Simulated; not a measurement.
Antifluorite Mg₂Si was calculated with Hartree–Fock (PAW).

Total energies, extrapolated to zero smearing (they compare only within this program, potentials and cutoff):

```tsv
system	energy (eV/atom)
antifluorite Mg₂Si, relaxed	-1483.8079
hcp Mg	-1913.2795
diamond-structure Si	-623.7722
```

**Question.** Work out the formation enthalpy per atom.

**Answer.** ΔH_f ≈ ΔE = -1483.8079 − [2 × (-1913.2795) + 1 × (-623.7722)]/3 = -0.364 eV/atom (0 K, no vibrations). The reference value is -0.269 eV/atom (measured, 298 K, copied from a table, unchecked, no zero-point or thermal correction; as tabulated in Wang et al. (2021), doi:10.1038/s41598-021-94550-5), a difference of -0.095 eV/atom.

The PAW data were made under PBE.
